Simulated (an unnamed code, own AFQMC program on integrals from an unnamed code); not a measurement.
# CH₂N (doublet): quantum Monte Carlo beside coupled cluster at distance N1–C2 = 1.393 Å, cc-pVDZ, part 2 of 2

unnamed code, Gaussian basis, and an in-house AFQMC program on its integrals; all values are calculated; cc-pVDZ, frozen cores.

### 9 CCSDT(Q) on UHF

in.yaml reads:

```yaml
crystal:
  periodic: [false, false, false]
  atoms:
    - {symbol: N, position_ang: [0.000000, 0.000000, 0.738193]}
    - {symbol: C, position_ang: [0.000000, 0.000000, -0.654807]}
    - {symbol: H, position_ang: [0.000000, -0.937350, -1.227736]}
    - {symbol: H, position_ang: [0.000000, 0.937349, -1.227736]}
basis:
  gaussian: {orbitals: cc-pVDZ}
magnetization: {spin_polarized: true, initial_magnetization: 1}
correlation: {method: ccsdt_q, electrons: outside_noble_gas}
```

The run is started by

```
dft run in.yaml --threads 1 --pin off --events-out ev --progress --plain --max-ram 1382MiB
```

Log, shortened:

```text
Functional definition: HF
  name "HF"
  cite "Fock, Z. Phys. 61, 126 (1930) doi:10.1007/BF01340294"
  parent pbe
[...]
694 factors; integrals over basis functions are off by at most 2.2e-7 eV
[...]
mean field -2542.28494260 eV, -93.4272484178 hartree, gradient 1.3e-6 eV, S^2 1.284226; 6 other end points of the search recorded, 0 dependent functions left out
determinant -2542.28494260 eV, -93.4272484178 hartree, with singles and doubles -2549.90379216 eV, -93.7072359750 hartree
determinant -2541.65280991 eV, -93.4040179699 hartree, with singles and doubles -2549.87867777 eV, -93.7063130382 hartree
determinant -2539.15557907 eV, -93.3122464295 hartree, with singles and doubles -2545.74038687 eV, -93.5542336528 hartree
determinant -2538.97980082 eV, -93.3057866977 hartree, with singles and doubles -2546.48084885 eV, -93.5814451287 hartree
determinant -2542.28494260 eV, -93.4272484178 hartree, with singles and doubles -2549.92148089 eV, -93.7078860238 hartree
determinant -2541.65280991 eV, -93.4040179699 hartree, with singles and doubles -2549.88892882 eV, -93.7066897573 hartree
determinant -2541.64409208 eV, -93.4036975958 hartree, with singles and doubles -2549.90666564 eV, -93.7073415734 hartree
determinant -2541.64409208 eV, -93.4036975958 hartree, with singles and doubles -2549.90861047 eV, -93.7074130445 hartree
2 core orbitals not correlated: weight in the atoms' cores, before any rotation towards them, 1.000 or more for the frozen orbitals, at most 0.000 for the correlated occupied ones
reference -2542.28494260 eV, -93.4272484178 hartree; 6, 5 occupied and 30, 31 virtual orbitals, 694 factors
second order -6.28145199 eV of doubles, -0.00000000 eV of singles
cycle   1  -6.87332103 eV  change   -5.9e-1 eV  update   9.5e-2
[...]
cycle  24  -7.98898070 eV  change   -4.3e-7 eV  update   1.8e-7
perturbative correction -0.03032316 eV, -0.0011143557 hartree
Total energy: -2550.30424646 eV, -93.7219523993 hartree
```

Wall time 14 s (1 thread of Intel Xeon Platinum 8488C (Sapphire Rapids), shared host); peak memory 0.28 GiB.

From the report: ⟨S²⟩ of the determinant 1.284 (pure doublet: 0.75); correlation -8.0193 eV; T1 0.079; largest double amplitude 0.23. The determinant is far from a pure spin state, so its energy mixes those of several spin states (harmless only where they are near-degenerate, as at dissociation).

### 10 Phaseless AFQMC, CISD trial on UHF

It reads the integrals that the CCSD(T) run on this determinant wrote.

The run is started by

```
afqmc ham --method phaseless --trial cisd --walkers 60 --populations 1 --least-time 40 --time-step 0.005 --steps-per-block 50 --equilibration-blocks 28 --max-blocks 300 --target-error 0.0004 --factor-cut 1e-05 --start spin_pure --seed 8618 --release-times 0.24,0.51,0.99,1.62,2.4 --release-step 0.03 --release-every 4 --taylor-order 6
```

Log:

```text
orbitals 36  electrons 6 5  factors 279 of 354
reference energy -93.42724775 Eh
CCSD correlation -0.28063815 Eh in 16 cycles, weight of the determinant in the CISD state 0.7781
energy of the start -93.671246 Eh
 block  time / (1/Eh)  mean weight  energy / Eh
     1     0.250  1.0010  -93.687757
     2     0.500  0.9997  -93.701551
     3     0.750  0.9992  -93.709423
     4     1.000  0.9988  -93.715223
     5     1.250  0.9992  -93.714430
     6     1.500  0.9978  -93.716635
     7     1.750  1.0011  -93.737901
     8     2.000  1.0012  -93.730327
     9     2.250  0.9975  -93.733796
    10     2.500  1.0009  -93.731467
    17     4.250  1.0012  -93.727555
    25     6.250  1.0002  -93.711870
    33     8.250  1.0025  -93.727417
    41    10.250  1.0005  -93.721689
    49    12.250  0.9976  -93.708662
    57    14.250  0.9987  -93.715633
    65    16.250  0.9971  -93.720999
    73    18.250  0.9988  -93.725981
    81    20.250  1.0002  -93.720704
    89    22.250  1.0000  -93.713375
    97    24.250  0.9991  -93.715978
   105    26.250  1.0012  -93.713719
   113    28.250  1.0002  -93.724459
   121    30.250  1.0015  -93.726901
   129    32.250  1.0001  -93.720360
   137    34.250  0.9995  -93.722931
   145    36.250  1.0001  -93.713614
   153    38.250  1.0004  -93.715899
   161    40.250  1.0013  -93.717316
   169    42.250  1.0019  -93.718306
   177    44.250  1.0015  -93.717623
   185    46.250  1.0002  -93.717953
   193    48.250  0.9996  -93.733811
   201    50.250  0.9962  -93.719025
   209    52.250  1.0004  -93.713901
   217    54.250  0.9984  -93.717521
   225    56.250  1.0005  -93.724628
   233    58.250  1.0006  -93.717260
   241    60.250  0.9980  -93.714516
   249    62.250  1.0003  -93.721906
   257    64.250  1.0010  -93.729393
   265    66.250  1.0013  -93.734545
   273    68.250  1.0025  -93.731073
   281    70.250  1.0033  -93.715055
   289    72.250  0.9990  -93.718048
   297    74.250  0.9991  -93.722764
   305    76.250  1.0008  -93.731778
   313    78.250  0.9994  -93.715217
   321    80.250  1.0008  -93.719903
blocks merged  error / Eh  count
     1  0.000425  300
     2  0.000519  150
     4  0.000581  75
     8  0.000644  37
    16  0.000717  18
    32  0.000649  9
released: time / (1/Eh)  energy / Eh  error  mean overlap
  0.24  -93.722616  0.000872  0.9842
  0.51  -93.723119  0.000810  0.9683
  0.99  -93.722165  0.000840  0.9733
  1.62  -93.721599  0.000852  0.9777
  2.40  -93.721341  0.001254  0.9993
energy -93.720653 +/- 0.000717 Eh
```

Energy -2550.2689 ± 0.0195 eV. Caveats: constraint bias not in the error; error above the target.

### 11 Phaseless AFQMC, single-determinant trial on UHF

It reads the integrals that the CCSD(T) run on this determinant wrote.

The run is started by

```
afqmc ham --method phaseless --trial hf --walkers 120 --populations 1 --least-time 40 --time-step 0.005 --steps-per-block 20 --equilibration-blocks 112 --max-blocks 600 --target-error 0.0012000000000000001 --factor-cut 1e-05 --start spin_pure --seed 5984 --taylor-order 6
```

Log:

```text
orbitals 36  electrons 6 5  factors 279 of 354
reference energy -93.42724775 Eh
CCSD correlation -0.28063815 Eh in 16 cycles, weight of the determinant in the CISD state 0.7781
energy of the start -93.442968 Eh
 block  time / (1/Eh)  mean weight  energy / Eh
     1     0.100  1.0007  -93.518331
     2     0.200  1.0009  -93.574899
     3     0.300  1.0031  -93.610682
     4     0.400  1.0004  -93.655229
     5     0.500  1.0029  -93.679712
     6     0.600  1.0031  -93.687959
     7     0.700  1.0035  -93.675385
     8     0.800  1.0019  -93.681016
     9     0.900  1.0006  -93.716666
    10     1.000  1.0008  -93.722583
    18     1.800  1.0005  -93.699396
    35     3.500  1.0000  -93.714093
    52     5.200  1.0031  -93.754083
    69     6.900  1.0011  -93.745517
    86     8.600  0.9997  -93.733127
   103    10.300  1.0025  -93.696944
   120    12.000  1.0008  -93.720110
   137    13.700  1.0005  -93.723957
   154    15.400  0.9984  -93.713375
   171    17.100  1.0004  -93.762732
   188    18.800  1.0021  -93.741583
   205    20.500  0.9986  -93.728620
   222    22.200  0.9980  -93.727873
   239    23.900  0.9984  -93.730429
   256    25.600  1.0005  -93.725173
   273    27.300  1.0022  -93.750700
   290    29.000  1.0006  -93.700798
   307    30.700  1.0006  -93.743691
   324    32.400  1.0002  -93.709214
   341    34.100  1.0002  -93.722876
   358    35.800  0.9993  -93.682942
   375    37.500  1.0001  -93.716695
   392    39.200  0.9991  -93.719227
   409    40.900  0.9983  -93.688105
   426    42.600  1.0015  -93.717766
   443    44.300  0.9995  -93.707237
   460    46.000  1.0009  -93.707263
   477    47.700  0.9992  -93.684904
   494    49.400  1.0010  -93.712134
   511    51.100  0.9997  -93.761250
   528    52.800  1.0002  -93.714032
   545    54.500  1.0006  -93.704738
   562    56.200  0.9994  -93.709068
   579    57.900  0.9988  -93.768077
   596    59.600  0.9999  -93.728033
   613    61.300  1.0004  -93.729549
   630    63.000  1.0007  -93.705930
   647    64.700  1.0023  -93.741671
   664    66.400  0.9997  -93.701079
   681    68.100  0.9981  -93.701385
   698    69.800  1.0004  -93.696074
blocks merged  error / Eh  count
     1  0.000894  600
     2  0.001181  300
     4  0.001497  150
     8  0.001826  75
    16  0.002244  37
    32  0.002162  18
    64  0.001970  9
energy -93.722303 +/- 0.002244 Eh
```

Energy -2550.3138 ± 0.0611 eV. Caveats: constraint bias not in the error; error above the target.

### 12 Free-projection AFQMC, CISD trial on UHF

It reads the integrals that the CCSD(T) run on this determinant wrote.

The run is started by

```
afqmc ham --method free --trial cisd --walkers 60 --time-step 0.03 --max-blocks 80 --target-error 0.0004 --factor-cut 1e-05 --seed 2634 --times 0,0.21,0.42,0.81,1.2,1.8,2.4,3 --taylor-order 8
```

Log:

```text
orbitals 36  electrons 6 5  factors 279 of 354
reference energy -93.42724775 Eh
CCSD correlation -0.28063815 Eh in 16 cycles, weight of the determinant in the CISD state 0.7781
repeat  energy at the last time / Eh  error
    10  -93.721957  0.003768
    20  -93.721542  0.002811
    30  -93.722373  0.002441
    40  -93.721276  0.002149
    50  -93.721531  0.001799
    60  -93.720796  0.001493
    70  -93.720563  0.001301
    80  -93.720359  0.001195
time / (1/Eh)  energy / Eh  error  mean overlap
  0.00  -93.708310  0.000365  1.2865
  0.21  -93.714475  0.000438  1.2854
  0.42  -93.716795  0.000571  1.2923
  0.81  -93.719234  0.000591  1.2956
  1.20  -93.719849  0.000634  1.3162
  1.80  -93.721268  0.000781  1.3136
  2.40  -93.720396  0.001030  1.3380
  3.00  -93.720359  0.001195  1.3728
energy -93.720359 +/- 0.001195 Eh
```

Energy -2550.2609 ± 0.0325 eV. Caveats: remainder of the start not in the error; start is not spin pure; error above the target.

### 13 All levels side by side

On the UHF determinant, counted from CCSDT(Q) (a yardstick, not exact):

```
                                                             level  energy (eV)  from CCSDT(Q) (kcal/mol)  statistical error (kcal/mol)
                                                                HF   -2542.2849                   +184.93                                       
                                                               MP2   -2548.5664                    +40.08                                       
                                                              CCSD   -2549.9215                     +8.83                                       
                                                           CCSD(T)   -2550.2058                     +2.27                                       
                                                          CCSDT(Q)   -2550.3042                      0.00                                       
               Phaseless AFQMC, CISD trial, step 0.005, 60 walkers   -2550.2689                     +0.82                          0.45
Phaseless AFQMC, single-determinant trial, step 0.005, 120 walkers   -2550.3138                     -0.22                          1.41
          Free-projection AFQMC, CISD trial, step 0.03, 60 walkers   -2550.2609                     +1.00                          0.75
```

The functionals' totals stand on their own zeros and serve differences with other points: PBE -2553.738 eV; r2SCAN -2555.479 eV; PBE0 -2553.817 eV; B3LYP -2556.959 eV; wB97M-V -2555.713 eV; B2PLYP -2554.224 eV.

### 14 Results

This closing draws on all 2 parts.

```
                                                      quantity                  value
                                  CCSD(T) on UHF from CCSDT(Q)         +2.27 kcal/mol
              Phaseless AFQMC, CISD trial on UHF from CCSDT(Q)  +0.82 ± 0.45 kcal/mol
Phaseless AFQMC, single-determinant trial on UHF from CCSDT(Q)  -0.22 ± 1.41 kcal/mol
        Free-projection AFQMC, CISD trial on UHF from CCSDT(Q)  +1.00 ± 0.75 kcal/mol
```

**Reading.** On UHF the phaseless walk with the CISD trial lies +0.82 kcal/mol from CCSDT(Q), within three error bars. Free projection has no constraint; at the last time it gives +1.00 ± 0.75 kcal/mol, and from a start that isn't spin pure other spins can mix in. Error bars are statistical and leave out the constraint, the time step and what remains of the start.
